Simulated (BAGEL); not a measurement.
# H2O (water) at 6 levels

We compute a comparison of 6 runs (HF/STO-3G, HF/3-21G, HF/def2-SVP, B3LYP/6-31G*, PBE0/def2-SVP) of H2O (water). 

Program for the calculation: BAGEL 1.2.2.

2 further runs of the same task are left out: 2 set aside as unsound or not needed.

**What is known from experiment.**

The water molecule has been measured as vapour, isolated in solid neon, and enclosed singly in $\mathrm{C_{60}}$, where the cage alters its properties.

Infrared absorption of solid $\mathrm{H_2O@C_{60}}$ at 5 K puts the bending fundamental $\nu_2$ at $1569.2\ \mathrm{cm^{-1}}$ for ortho and $1571.0\ \mathrm{cm^{-1}}$ for para water, and the symmetric stretch $\nu_1$ at $3573.2$ and $3573.7\ \mathrm{cm^{-1}}$ respectively [2]. The antisymmetric stretch $\nu_3$, an average of two rovibrational lines, is $3659.6\ \mathrm{cm^{-1}}$ [2]. Combination bands lie at $5205.2$ ($\nu_2+\nu_3$), $6716.6$ ($2\nu_2+\nu_3$, 10 K) and $7065.8\ \mathrm{cm^{-1}}$ ($\nu_1+\nu_3$) [2]. The overtones $2\nu_2$, $3105.5\ \mathrm{cm^{-1}}$ at 10 K, and $2\nu_1$, $7027.0\ \mathrm{cm^{-1}}$, are estimates from para lines less their rotational energy [2]. Relative to free water, the cage lowers the bend and its overtone by 1.6% and the other frequencies by about 2.4% [2]. In solid neon at 6.5 K, a water band in the bending region appears at $1595.9\ \mathrm{cm^{-1}}$ [3]. Anharmonicity places the fundamentals of free water below its harmonic wavenumbers, by roughly $180\ \mathrm{cm^{-1}}$ for the stretches and $50\ \mathrm{cm^{-1}}$ for the bend, and the cage shift is additional.

The caged molecule also absorbs at $110\ \mathrm{cm^{-1}}$ through quantised motion of its centre of mass [2]. Fitted ground-state rotational constants, which absorb translation–rotation coupling, are $A=24.15\pm0.17$, $B=15.3\pm0.8$ and $C=8.48\pm0.07\ \mathrm{cm^{-1}}$ [2]. The dipole moment is $0.50\pm0.05$ D from infrared intensities, against $0.51\pm0.05$ D from earlier dielectric measurements [2]. Both are about a quarter of the free-molecule value, a reduction ascribed to the opposing dipole induced in the cage [2].

For $\mathrm{H_2{}^{17}O}$ vapour at 0.1–0.3 Pa, Lamb-dip spectroscopy gives $216698971.73\pm0.02$ MHz for the $1_{11}\leftarrow0_{00}$ line of the $(200)\leftarrow(000)$ overtone, with hyperfine structure removed [4]. This is a single rovibrational line, not the band origin. The $^{17}\mathrm{O}$ quadrupole coupling constants in the excited (200) state are $\chi_{aa}=-8.86\pm0.09$ and $\chi_{bb}=-1.86\pm0.14$ MHz, with $3\sigma$ uncertainties [4].

Electron impact gives an appearance energy of $12.6\pm0.5$ eV for $\mathrm{H_2O^+}$, measured on residual water from a copper carboxylate sample [5]. Emission from excited $\mathrm{H_2O^+}$ in high bending levels begins at $15.8\pm0.3$ eV, compared with an earlier $15.0\pm0.5$ eV [1]; these are not lowest ionisation energies.

Dissociation to $\mathrm{OH}(A\,^2\Sigma^+)$ has an emission threshold of $9.4\pm0.3$ eV, just above the thermochemical minimum, while an earlier measurement gave $9.0\pm0.3$ eV [1]. The two agree within their uncertainties. Balmer-$\alpha$ emission from the hydrogen fragment starts at $17.74\pm0.3$ eV, and emission from $\mathrm{OH^+}(A\,^3\Pi)$ at about $23.0\pm0.3$ eV [1]. The latter exceeds its thermochemical minimum by more than 1 eV, so it is better read as an onset of detectable emission than as a reaction energy.

Sources

[1] "Diagnostics of collisions between electrons and water molecules in near-ultraviolet and visible wavelengths" (2019, arXiv:1909.08878)
[2] "Infrared spectroscopy of endohedral water in C$_{60}$" (2021, arXiv:2102.06389)
[3] "Separate silicate and carbonaceous solids formed from mixed atomic and molecular species diffusing in neon ice" (2020, arXiv:2002.10728)
[4] "Hyperfine-Resolved Near-Infrared Spectra of H217O" (2021, doi:10.1021/acs.jpca.1c05681)
[5] "Electron interaction with copper(II) carboxylate compounds" (2018, doi:10.3762/bjnano.9.38)

This is context; the session makes no direct comparison.

**1. Starting point**

H2O: 3 atoms, total charge 0, spin state singlet. As SMILES, `O`. Geometry: relaxed at PBE0-D4/def2-TZVP.

Bond lengths: O1–H2 0.960 Å, O1–H3 0.960 Å. Angles: H2–O1–H3 105.1°.

**2. A single-point energy at HF/STO-3G (run 1)**

input.json

```json
{ "bagel": [

{
  "title": "molecule",
  "basis": "sto-3g",
  "df_basis": "qzvpp-jkfit",
  "geometry": [
    { "atom": "O", "xyz": [ -0.57202010,  0.37832317, -0.26569549 ] },
    { "atom": "H", "xyz": [  0.88155724,  1.03632581,  0.59583065 ] },
    { "atom": "H", "xyz": [ -0.30953714, -1.41464898, -0.33013515 ] }
  ]
},
{ "title": "hf", "df": false },
{ "title": "print", "file": "orbitals.molden", "orbitals": true }

]}
```

The run is started by

```sh
$ BAGEL_NUM_THREADS=1 BAGEL input.json > input.out
```

What it wrote:

```text
* using 1 threads per process

  ===============================================================
  ===============================================================

  *** Geometry ***

  { "atom" : "O", "xyz" : [     -0.572020,      0.378323,     -0.265695 ] },
  { "atom" : "H", "xyz" : [      0.881557,      1.036326,      0.595831 ] },
  { "atom" : "H", "xyz" : [     -0.309537,     -1.414649,     -0.330135 ] },

  Number of auxiliary basis functions:      113

  Since a DF basis is specified, we compute 2- and 3-index integrals:
    o Being stored without compression. Storage requirement is 0.000 GB

  Number of basis functions:        7
  Number of electrons      :       10

    * METHOD: MOLECULE                             0.01

  *** RHF ***

  === Nuclear Repulsion ===
     9.1713007378

      * DIIS with orbital gradients will be used.

  === RHF iteration (sto-3g) ===
      0        -74.93701095          0.03922152           0.00
      1        -74.96212313          0.00794717           0.00
      2        -74.96298133          0.00202312           0.00
      3        -74.96306866          0.00027618           0.00
      4        -74.96307191          0.00002793           0.00
      5        -74.96307194          0.00000416           0.00
      6        -74.96307194          0.00000066           0.00
      7        -74.96307194          0.00000010           0.00
      8        -74.96307194          0.00000000           0.00
    * SCF iteration converged.

    * Permanent dipole moment:
           (   -0.526075,     0.347967,    -0.244351) a.u.

    * METHOD: HF                                   0.02

    * METHOD: PRINT                                0.00

  ===============================================================
```

It took 0.2 s on 1 thread of Arm Neoverse V2, shared host.

**3. The energy at HF/3-21G (run 2)**

input.json

```json
{ "bagel": [

{
  "title": "molecule",
  "basis": "3-21g",
  "df_basis": "qzvpp-jkfit",
  "angstrom": true,
  "geometry": [
    { "atom": "O", "xyz": [      -0.302700,       0.200200,      -0.140600 ] },
    { "atom": "H", "xyz": [       0.466500,       0.548400,       0.315300 ] },
    { "atom": "H", "xyz": [      -0.163800,      -0.748600,      -0.174700 ] }
  ]
},

{
  "title": "hf",
  "df": false
},

{
  "title": "print",
  "file": "orbitals.molden",
  "orbitals": true
}

]}
```

The run is started by

```sh
$ BAGEL_NUM_THREADS=1 BAGEL input.json > input.out
```

What it wrote:

```text
* using 1 threads per process

  ===============================================================
  ===============================================================

  *** Geometry ***

  { "atom" : "O", "xyz" : [     -0.572020,      0.378323,     -0.265695 ] },
  { "atom" : "H", "xyz" : [      0.881557,      1.036326,      0.595831 ] },
  { "atom" : "H", "xyz" : [     -0.309537,     -1.414649,     -0.330135 ] },

  Number of auxiliary basis functions:      113

  Since a DF basis is specified, we compute 2- and 3-index integrals:
    o Being stored without compression. Storage requirement is 0.000 GB

  Number of basis functions:       13
  Number of electrons      :       10

    * METHOD: MOLECULE                             0.01

  *** RHF ***

  === Nuclear Repulsion ===
     9.1713007545

      * DIIS with orbital gradients will be used.

  === RHF iteration (3-21g) ===
      0        -75.51581244          0.07336459           0.00
      1        -75.57425321          0.02918446           0.00
      2        -75.58492765          0.00549769           0.00
      3        -75.58554595          0.00107993           0.00
      4        -75.58559475          0.00014636           0.00
      5        -75.58559557          0.00002243           0.00
      6        -75.58559559          0.00000419           0.00
      7        -75.58559559          0.00000038           0.00
      8        -75.58559559          0.00000009           0.00
      9        -75.58559559          0.00000002           0.00
     10        -75.58559559          0.00000000           0.00
    * SCF iteration converged.

    * Permanent dipole moment:
           (   -0.742694,     0.491230,    -0.344968) a.u.

    * METHOD: HF                                   0.03

    * METHOD: PRINT                                0.00

  ===============================================================
```

It took 0.2 s on 1 thread of Arm Neoverse V2, shared host.

Runs 3 to 4 aren't shown in full; the table further down has their settings and results.

**4. Energy and forces at B3LYP/6-31G(d) (density fitting with qzvpp-jkfit, Cartesian functions) (run 5)**

input.json

```json
{ "bagel" : [

{
  "title" : "molecule",
  "basis" : "6-31gs.json",
  "df_basis" : "qzvpp-jkfit",
  "angstrom" : true,
  "cartesian" : true,
  "geometry" : [
    { "atom" : "O", "xyz" : [   -0.302700,    0.200200,   -0.140600 ] },
    { "atom" : "H", "xyz" : [    0.466500,    0.548400,    0.315300 ] },
    { "atom" : "H", "xyz" : [   -0.163800,   -0.748600,   -0.174700 ] }
  ]
},
{
  "title" : "force",
  "method" : [
    {
      "title" : "ks",
      "xc_func" : "b3lyp"
    }
  ]
}

]}
```

The basis set 6-31G* is read from a file made from the Basis Set Exchange's data (not shown).

The run is started by

```sh
$ BAGEL_NUM_THREADS=1 BAGEL input.json > input.out
```

What it wrote:

```text
* using 1 threads per process

  ===============================================================
  ===============================================================

  Cartesian basis functions are used
  *** Geometry ***

  { "atom" : "O", "xyz" : [     -0.572020,      0.378323,     -0.265695 ] },
  { "atom" : "H", "xyz" : [      0.881557,      1.036326,      0.595831 ] },
  { "atom" : "H", "xyz" : [     -0.309537,     -1.414649,     -0.330135 ] },

  Number of auxiliary basis functions:      133

  Since a DF basis is specified, we compute 2- and 3-index integrals:
    o Being stored without compression. Storage requirement is 0.000 GB

  Number of basis functions:       19
  Number of electrons      :       10

    * METHOD: MOLECULE                             0.01

  The gradients will be computed analytically.

  *** Kohn-Sham DFT ***

    * Removing 3269 points whose weight is below 1.00e-10
    * Grid points: 41449

  === Nuclear Repulsion ===
     9.1713007545

       - DIIS with orbital gradients will be used.

  === KS iteration (b3lyp / 6-31gs.json) ===
      0        -69.25136383          0.34440986           0.03
      1        -70.33230105          0.29262374           0.03
      2        -72.59915201          0.31494185           0.02
      3        -76.19093720          0.09480387           0.02
      4        -76.36644347          0.04205606           0.02
      5        -76.40863312          0.00238638           0.02
      6        -76.40878228          0.00014850           0.02
      7        -76.40878295          0.00001287           0.02
      8        -76.40878296          0.00000131           0.02
      9        -76.40878296          0.00000007           0.03
     10        -76.40878296          0.00000001           0.02
    * SCF iteration converged.

    * Permanent dipole moment:
           (   -0.633639,     0.419095,    -0.294315) a.u.

  * Nuclear energy gradient

    o Atom   0
        x          0.0100654508
        y         -0.0066985655
        z          0.0046717113
    o Atom   1
        x         -0.0073133057
        y         -0.0013706729
        z         -0.0041114018
    o Atom   2
        x         -0.0027538018
        y          0.0080682780
        z         -0.0005600703
  * Gradient computed with                              0.20

    * METHOD: FORCE                                0.53

  ===============================================================
```

Wall time 0.7 s (1 thread of Arm Neoverse V2, shared host).

**5. The energy at PBE0/def2-SVP (density fitting with qzvpp-jkfit) (run 6)**

calc.json

```json
{ "bagel" : [

{
  "title" : "molecule",
  "basis" : "svp",
  "df_basis" : "qzvpp-jkfit",
  "geometry" : [
    { "atom" : "O", "xyz" : [    -0.57202010,     0.37832317,    -0.26569549 ] },
    { "atom" : "H", "xyz" : [     0.88155724,     1.03632581,     0.59583065 ] },
    { "atom" : "H", "xyz" : [    -0.30953714,    -1.41464898,    -0.33013515 ] }
  ]
},

{ "title" : "ks", "xc_func" : "pbe0" },

{ "title" : "print", "file" : "orbitals.molden", "orbitals" : "true" }

]}
```

The run is started by

```sh
$ BAGEL_NUM_THREADS=1 BAGEL calc.json > calc.out
```

What it wrote:

```text
* using 1 threads per process

  ===============================================================
  ===============================================================

  *** Geometry ***

  { "atom" : "O", "xyz" : [     -0.572020,      0.378323,     -0.265695 ] },
  { "atom" : "H", "xyz" : [      0.881557,      1.036326,      0.595831 ] },
  { "atom" : "H", "xyz" : [     -0.309537,     -1.414649,     -0.330135 ] },

  Number of auxiliary basis functions:      113

  Since a DF basis is specified, we compute 2- and 3-index integrals:
    o Being stored without compression. Storage requirement is 0.001 GB

  Number of basis functions:       24
  Number of electrons      :       10

    * METHOD: MOLECULE                             0.01

  *** Kohn-Sham DFT ***

    * Removing 3269 points whose weight is below 1.00e-10
    * Grid points: 41449

  === Nuclear Repulsion ===
     9.1713007378

       - DIIS with orbital gradients will be used.

  === KS iteration (pbe0 / svp) ===
      0        -69.22770718          0.23087343           0.03
      1        -68.17583270          0.29262622           0.02
      2        -72.06058951          0.24620441           0.02
      3        -76.18188727          0.05462284           0.02
      4        -76.20486212          0.04606680           0.02
      5        -76.25861361          0.02275221           0.02
      6        -76.27561456          0.00460095           0.02
      7        -76.27624923          0.00028395           0.02
      8        -76.27625192          0.00000316           0.02
      9        -76.27625192          0.00000028           0.02
     10        -76.27625192          0.00000004           0.02
     11        -76.27625192          0.00000001           0.02
    * SCF iteration converged.

    * Permanent dipole moment:
           (   -0.613044,     0.405469,    -0.284749) a.u.

    * METHOD: KS                                   0.34

    * METHOD: PRINT                                0.00

  ===============================================================
```

Wall time 0.52 s (1 thread of Arm Neoverse V2, shared host).

**6. Overview of the runs**

| run | level | integral approximation | task | energy (Eh) | dipole moment (D) | HOMO energy (eV) | LUMO energy (eV) | wall time |
| --- | --- | --- | --- | --- | --- | --- | --- | --- |
| 1 | HF/STO-3G | none | energy | -74.963072 | 1.72 | -10.63 | 16.39 | 0.2 s |
| 2 | HF/3-21G | none | energy | -75.585596 | 2.43 | -13.04 | 7.16 | 0.2 s |
| 3 | HF/def2-SVP | none | energy | -75.960878 | 2.13 | -13.54 | 4.79 | 0.24 s |
| 4 | B3LYP/6-31G* (density fitting with qzvpp-jkfit, spherical functions) | qzvpp-jkfit | gradient | -76.406879 | 2.07 | – | – | 0.74 s |
| 5 | B3LYP/6-31G* (density fitting with qzvpp-jkfit, Cartesian functions) | qzvpp-jkfit | gradient | -76.408783 | 2.07 | – | – | 0.7 s |
| 6 | PBE0/def2-SVP (density fitting with qzvpp-jkfit) | qzvpp-jkfit | energy | -76.276252 | 2.00 | -8.30 | 1.77 | 0.52 s |

**7. Summary of results**

```
            quantity         value
 run 6: total energy  -76.27625 Eh
run 6: dipole moment        2.00 D
  run 6: HOMO energy      -8.30 eV
  run 6: LUMO energy       1.77 eV
run 6: HOMO–LUMO gap      10.07 eV
```

What this shows: The dipole moment (its size) runs from 1.72 D (HF/STO-3G) to 2.43 D (HF/3-21G). Over runs 1, 2, 3, 6 the HOMO–LUMO gap runs from 10.07 eV (PBE0/def2-SVP) to 27.02 eV (HF/STO-3G). The two ends differ in method and basis. Totals of different functionals can't be ranked against each other. In run 1 the basis is minimal, so the values are rough. All runs together took 2.6 s, the longest 0.74 s.
